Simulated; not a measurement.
# BH₄ (doublet): inputs that go wrong at distance B1–H5 = 1.692 Å

2 inputs are run for BH₄ (doublet) as typed; the log has to tell whether the result can be used and what must change.

Program: an electronic-structure code, Gaussian basis. Level of theory: the settings change from run to run. These are calculated values, not measurements.

21 further runs of the same task are left out: 13 that didn't finish, 8 set aside as unsound or not needed.

## Step 1: The system

The geometry derives from a PBE0/def2-TZVP stationary point (not a proven minimum). One bond is set to the value named and the two fragments are kept rigid.

5 atoms, charge 0, spin multiplicity 2.

Atoms are counted from 1 here; the program's logs count them from 0.

Bond lengths: B1–H2 1.220 Å, B1–H3 1.220 Å, B1–H4 1.220 Å. Angles: H2–B1–H3 96.8°, H2–B1–H4 96.8°, H3–B1–H4 139.9°.

## Step 2: Attempt 1

Input file in.yaml:

```yaml
crystal:
  periodic: [false, false, false]
  atoms:
    - {symbol: B, position_ang: [-0.011087, 0.021349, 0.021145]}
    - {symbol: H, position_ang: [0.403598, 0.833844, 0.831798]}
    - {symbol: H, position_ang: [-0.435414, -0.786345, 0.831606]}
    - {symbol: H, position_ang: [-0.423899, 0.829995, -0.794298]}
    - {symbol: H, position_ang: [0.574637, -1.106480, -1.095902]}
basis:
  gaussian: {orbitals: 6-31G, point_charges: [{charge: 1.00, position_ang: [4.181, -0.530, 0.628]}]}
magnetization: {spin_polarized: false, initial_magnetization: 1}
correlation: {method: sc_nevpt2, electrons: valence, active_space: {window: {electrons: 1, orbitals: 6}}}
output: {forces: true}
```

Run with:

```console
> dft run in.yaml --threads 1 --pin off --events-out ev --progress --plain --max-ram 2393MiB
```

Output:

```text
Functional definition: HF
  name "HF"
  cite "Fock, Z. Phys. 61, 126 (1930) doi:10.1007/BF01340294"
  parent pbe
  exchange = exact_x
  correlation = 0
254 factors; integrals over basis functions are off by at most 2.6e-4 eV
mean field evaluation 1: about -729.2002 eV, gradient 8.9e0 eV
mean field evaluation 2: about -729.1969 eV, gradient 8.8e0 eV
mean field evaluation 4: about -729.6466 eV, gradient 8.2e-1 eV
mean field evaluation 8: about -729.7926 eV, gradient 4.3e-1 eV
mean field -729.79805027 eV, -26.8195836725 hartree, gradient 6.4e-7 eV, S^2 0.750000; 0 other end points of the search recorded, 0 dependent functions left out
reference -729.79805027 eV, -26.8195836725 hartree; 5, 4 occupied and 12, 13 virtual orbitals, 254 factors
state -729.79805027 eV, -26.8195836725 hartree
state -729.79805027 eV, -26.8195836725 hartree; corrected -731.57374771 eV, -26.8848393498 hartree
WARN: 5 active orbitals are nearly empty or full. The corrections depend on them more than the energy does, and are more stable in an active space without them
the calculation of the forces begins
Error: an active orbital is full or empty, and SC-NEVPT2 has no forces then: leave it out of the active space
```

It took 0.18 s on 1 thread of Arm Neoverse V2, shared host.

**Diagnosis.** The run stopped with an error. It says: «an active orbital is full or empty, and SC-NEVPT2 has no forces then: leave it out of the active space». Cure: drop the forces, or choose an active space whose orbitals are all partly filled.

## Step 3: Attempt 2

Input file in.yaml:

```yaml
crystal:
  periodic: [false, false, false]
  atoms:
    - {symbol: B, position_ang: [0.403598, 0.833844, 0.831798]}
    - {symbol: H, position_ang: [0.403598, 0.833844, 0.831798]}
    - {symbol: H, position_ang: [-0.435414, -0.786345, 0.831606]}
    - {symbol: H, position_ang: [-0.423899, 0.829995, -0.794298]}
    - {symbol: H, position_ang: [0.574637, -1.106480, -1.095902]}
basis:
  gaussian: {orbitals: "6-31G*", point_charges: [{charge: 1.00, position_ang: [3.877, -0.106, -0.482]}]}
magnetization: {spin_polarized: false, initial_magnetization: 1}
correlation: {method: mp2, electrons: outside_noble_gas}
```

Launched as before.

Output:

```text
Error: two nuclei lie on one point
```

Run time: 0.03 s. Hardware: 1 thread of Arm Neoverse V2, shared host.

What is wrong: The run was refused. One atom lies on top of another. The shortest distance is 0.00 Å, against 1.22 Å in the geometry of step 1. Cure: restore its position.

## Step 4: Summary

```
attempt               level                ended                                                                                                   cause    time
      1   NEVPT2(1,6)/6-31G  stopped by an error  an active orbital is full or empty, and SC-NEVPT2 has no forces then: leave it out of the active space  0.18 s
      2  MP2 on ROHF/6-31G*              refused                                                                         one atom lies on top of another  0.03 s
```

1 stopped by an error, 1 refused.
